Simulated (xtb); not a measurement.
xtb input (GFN2-xTB):

```bash
xtb mol.xyz --gfn 2 --sp --chrg 0 --uhf 2
```
mol.xyz:
```
4

C     -0.00000000    -0.00000000    -0.59839493
C      0.00000000     0.00000000     0.59839493
H      0.00000000     0.00000000     1.66106699
H     -0.00000000    -0.00000000    -1.66106699
```

Output:

```
-----------------------------------------------------------
     |                   =====================                   |
     |                           x T B                           |
     |                   =====================                   |
     |                         S. Grimme                         |
     |          Mulliken Center for Theoretical Chemistry        |
     |                    University of Bonn                     |
      -----------------------------------------------------------

   xtb is free software: you can redistribute it and/or modify it under
   the terms of the GNU Lesser General Public License as published by
   the Free Software Foundation, either version 3 of the License, or
   (at your option) any later version.

   xtb is distributed in the hope that it will be useful,
   but WITHOUT ANY WARRANTY; without even the implied warranty of
   MERCHANTABILITY or FITNESS FOR A PARTICULAR PURPOSE.  See the
   GNU Lesser General Public License for more details.

   Cite this work as:
   * C. Bannwarth, E. Caldeweyher, S. Ehlert, A. Hansen, P. Pracht,
     J. Seibert, S. Spicher, S. Grimme, WIREs Comput. Mol. Sci., 2020, 11,
     e01493. DOI: 10.1002/wcms.1493

   for GFN2-xTB:
   * C. Bannwarth, S. Ehlert and S. Grimme., J. Chem. Theory Comput., 2019,
     15, 1652-1671. DOI: 10.1021/acs.jctc.8b01176
   for GFN1-xTB:
   * S. Grimme, C. Bannwarth, P. Shushkov, J. Chem. Theory Comput., 2017,
     13, 1989-2009. DOI: 10.1021/acs.jctc.7b00118
   for GFN0-xTB:
   * P. Pracht, E. Caldeweyher, S. Ehlert, S. Grimme, ChemRxiv, 2019, preprint.
     DOI: 10.26434/chemrxiv.8326202.v1
   for GFN-FF:
   * S. Spicher and S. Grimme, Angew. Chem. Int. Ed., 2020, 59, 15665-15673.
     DOI: 10.1002/anie.202004239

   for ALPB and GBSA implicit solvation:
   * S. Ehlert, M. Stahn, S. Spicher, S. Grimme, J. Chem. Theory Comput.,
     2021, 17, 4250-4261. DOI: 10.1021/acs.jctc.1c00471

   for ddCOSMO and CPCM-X implicit solvation:
   * M. Stahn, S. Ehlert, S. Grimme, J. Phys. Chem. A,
     2023, XX, XXXX-XXXX. DOI: 10.1021/acs.jpca.3c04382

   for DFT-D4:
   * E. Caldeweyher, C. Bannwarth and S. Grimme, J. Chem. Phys., 2017,
     147, 034112. DOI: 10.1063/1.4993215
   * E. Caldeweyher, S. Ehlert, A. Hansen, H. Neugebauer, S. Spicher,
     C. Bannwarth and S. Grimme, J. Chem. Phys., 2019, 150, 154122.
     DOI: 10.1063/1.5090222
   * E. Caldeweyher, J.-M. Mewes, S. Ehlert and S. Grimme, Phys. Chem. Chem. Phys.
     2020, 22, 8499-8512. DOI: 10.1039/D0CP00502A

   for sTDA-xTB:
   * S. Grimme and C. Bannwarth, J. Chem. Phys., 2016, 145, 054103.
     DOI: 10.1063/1.4959605

   in the mass-spec context:
   * V. Asgeirsson, C. Bauer and S. Grimme, Chem. Sci., 2017, 8, 4879.
     DOI: 10.1039/c7sc00601b
   * J. Koopman and S. Grimme, ACS Omega 2019, 4, 12, 15120-15133.
     DOI: 10.1021/acsomega.9b02011

   for metadynamics refer to:
   * S. Grimme, J. Chem. Theory Comput., 2019, 155, 2847-2862
     DOI: 10.1021/acs.jctc.9b00143

   for SPH calculations refer to:
   * S. Spicher and S. Grimme, J. Chem. Theory Comput., 2021, 17, 1701-1714
     DOI: 10.1021/acs.jctc.0c01306

   for ONIOM refer to:
   * C. Plett, A. Katbashev, S. Ehlert, S. Grimme, M. Bursch,
     Phys. Chem. Chem. Phys., 2023, 25, 17860-17868. DOI: 10.1039/D3CP02178E

   for DIPRO refer to:
   * J. Kohn, N. Gildemeister, S. Grimme, D. Fazzi, A. Hansen,
     J. Chem. Phys., 2023, just accepted.

   for PTB refer to:
   * S. Grimme, M. Mueller, A. Hansen, J. Chem. Phys., 2023, 158, 124111.
     DOI: 10.1063/5.0137838

   with help from (in alphabetical order)
   P. Atkinson, C. Bannwarth, F. Bohle, G. Brandenburg, E. Caldeweyher
   M. Checinski, S. Dohm, S. Ehlert, S. Ehrlich, I. Gerasimov, C. Hölzer
   A. Katbashev, J. Kohn, J. Koopman, C. Lavigne, S. Lehtola, F. März, M. Müller,
   F. Musil, H. Neugebauer, J. Pisarek, C. Plett, P. Pracht, F. Pultar,
   J. Seibert, P. Shushkov, S. Spicher, M. Stahn, M. Steiner, T. Strunk,
   J. Stückrath, T. Rose, and J. Unsleber

   ID    Z sym.   atoms
    1    6 C      1, 2
    2    1 H      3, 4

           -------------------------------------------------
          |                Calculation Setup                |
           -------------------------------------------------

           -------------------------------------------------
          |                 G F N 2 - x T B                 |
           -------------------------------------------------

        Reference                      10.1021/acs.jctc.8b01176
      * Hamiltonian:
        H0-scaling (s, p, d)           1.850000    2.230000    2.230000
        zeta-weighting                 0.500000
      * Dispersion:
        s8                             2.700000
        a1                             0.520000
        a2                             5.000000
        s9                             5.000000
      * Repulsion:
        kExp                           1.500000    1.000000
        rExp                           1.000000
      * Coulomb:
        alpha                          2.000000
        third order                    shell-resolved
        anisotropic                    true
        a3                             3.000000
        a5                             4.000000
        cn-shift                       1.200000
        cn-exp                         4.000000
        max-rad                        5.000000

          ...................................................
          :                      SETUP                      :
          :.................................................:
          :  # basis functions                  10          :
          :  # atomic orbitals                  10          :
          :  # shells                            6          :
          :  # electrons                        10          :
          :  max. iterations                   250          :
          :  Hamiltonian                  GFN2-xTB          :
          :  restarted?                      false          :
          :  GBSA solvation                  false          :
          :  PC potential                    false          :
          :  electronic temp.          300.0000000     K    :
          :  accuracy                    1.0000000          :
          :  -> integral cutoff          0.2500000E+02      :
          :  -> integral neglect         0.1000000E-07      :
          :  -> SCF convergence          0.1000000E-05 Eh   :
          :  -> wf. convergence          0.1000000E-03 e    :
          :  Broyden damping             0.4000000          :
          :  net charge                          0          :
          :  unpaired electrons                  2          :
          ...................................................

 iter      E             dE          RMSdq      gap      omega  full diag
   1     -5.0931360 -0.509314E+01  0.725E+00    0.00       0.0  T
   2     -5.0963549 -0.321889E-02  0.435E+00    0.00       1.0  T
   3     -5.0966615 -0.306624E-03  0.399E-01    0.00       1.0  T
   4     -5.0968165 -0.155029E-03  0.586E-02    0.00       1.0  T
   5     -5.0968169 -0.392571E-06  0.178E-02    0.00       2.8  T
   6     -5.0968170 -0.411285E-07  0.951E-05    0.00     525.6  T
   7     -5.0968170 -0.104672E-10  0.763E-06    0.00    6549.0  T

   *** convergence criteria satisfied after 7 iterations ***

         #    Occupation            Energy/Eh            Energy/eV
      -------------------------------------------------------------
         1        2.0000           -0.6134301             -16.6923
         2        2.0000           -0.5399929             -14.6940
         3        2.0000           -0.4852688             -13.2048
         4        1.5000           -0.4290976             -11.6763
         5        1.5000           -0.4290976             -11.6763
         6        0.5000           -0.1609344              -4.3792 (HOMO)
         7        0.5000           -0.1609344              -4.3792 (LUMO)
         8                          0.0528573               1.4383
         9                          0.3096024               8.4247
        10                          1.4201272              38.6436
      -------------------------------------------------------------
                  HL-Gap            0.0000000 Eh            0.0000 eV
             Fermi-level           -0.2950160 Eh           -8.0278 eV

 transition dipole moment (au) for excitation:           5           6
     X       Y       Z
   0.0000   0.0000   0.6760  total (au/Debye):    0.676   1.718
 dE (eV)             :    7.297
 oscillator strength :  0.11554E+00

 SCC (total)                   0 d,  0 h,  0 min,  0.003 sec
 SCC setup                      ...        0 min,  0.000 sec (  2.791%)
 Dispersion                     ...        0 min,  0.000 sec (  1.699%)
 classical contributions        ...        0 min,  0.000 sec (  0.497%)
 integral evaluation            ...        0 min,  0.000 sec (  6.222%)
 iterations                     ...        0 min,  0.001 sec ( 28.257%)
 molecular gradient             ...        0 min,  0.000 sec ( 11.391%)
 printout                       ...        0 min,  0.001 sec ( 48.833%)

         :::::::::::::::::::::::::::::::::::::::::::::::::::::
         ::                     SUMMARY                     ::
         :::::::::::::::::::::::::::::::::::::::::::::::::::::
         :: total energy              -4.942025710817 Eh    ::
         :: gradient norm              0.433896970241 Eh/a0 ::
         :: HOMO-LUMO gap              0.000000000000 eV    ::
         ::.................................................::
         :: SCC energy                -5.096816978821 Eh    ::
         :: -> isotropic ES            0.001476979876 Eh    ::
         :: -> anisotropic ES         -0.000494266773 Eh    ::
         :: -> anisotropic XC          0.009125113162 Eh    ::
         :: -> dispersion             -0.000796147189 Eh    ::
         :: repulsion energy           0.154791268004 Eh    ::
         :: add. restraining           0.000000000000 Eh    ::
         :: total charge              -0.000000000000 e     ::
         :::::::::::::::::::::::::::::::::::::::::::::::::::::

           -------------------------------------------------
          |                Property Printout                |
           -------------------------------------------------

    * Orbital Energies and Occupations

         #    Occupation            Energy/Eh            Energy/eV
      -------------------------------------------------------------
         1        2.0000           -0.6134301             -16.6923
         2        2.0000           -0.5399929             -14.6940
         3        2.0000           -0.4852688             -13.2048
         4        1.5000           -0.4290976             -11.6763
         5        1.5000           -0.4290976             -11.6763
         6        0.5000           -0.1609344              -4.3792 (HOMO)
         7        0.5000           -0.1609344              -4.3792 (LUMO)
         8                          0.0528573               1.4383
         9                          0.3096024               8.4247
        10                          1.4201272              38.6436
      -------------------------------------------------------------
                  HL-Gap            0.0000000 Eh            0.0000 eV
             Fermi-level           -0.2950160 Eh           -8.0278 eV

     #   Z          covCN         q      C6AA      α(0)
     1   6 C        1.908    -0.076    33.168     9.301
     2   6 C        1.908    -0.076    33.168     9.301
     3   1 H        0.927     0.076     2.026     2.226
     4   1 H        0.927     0.076     2.026     2.226

 Mol. C6AA /au·bohr⁶  :        206.306469
 Mol. C8AA /au·bohr⁸  :       5160.377283
 Mol. α(0) /au        :         23.053192
Note: The following floating-point exceptions are signalling: IEEE_DENORMAL
normal termination of xtb

Wiberg/Mayer (AO) data.
largest (>0.10) Wiberg bond orders for each atom

 ---------------------------------------------------------------------------
     #   Z sym  total        # sym  WBO       # sym  WBO       # sym  WBO
 ---------------------------------------------------------------------------
     1   6 C    2.476 --     2 C    1.499     4 H    0.970
     2   6 C    2.476 --     1 C    1.499     3 H    0.970
     3   1 H    0.994 --     2 C    0.970
     4   1 H    0.994 --     1 C    0.970
 ---------------------------------------------------------------------------

Topologies differ in total number of bonds
Writing topology from bond orders to xtbtopo.mol

molecular dipole:
                 x           y           z       tot (Debye)
 q only:        0.000       0.000      -0.000
   full:       -0.000       0.000      -0.000       0.000
molecular quadrupole (traceless):
                xx          xy          yy          xz          yz          zz
 q only:       -0.648       0.000      -0.648       0.000       0.000       1.295
  q+dip:       -2.012       0.000      -2.012       0.000       0.000       4.023
   full:       -1.180      -0.000      -1.180       0.000       0.000       2.360

           -------------------------------------------------
          | TOTAL ENERGY               -4.942025710817 Eh   |
          | GRADIENT NORM               0.433896970241 Eh/α |
          | HOMO-LUMO GAP               0.000000000000 eV   |
           -------------------------------------------------

------------------------------------------------------------------------
------------------------------------------------------------------------
 total:
 SCF:
```
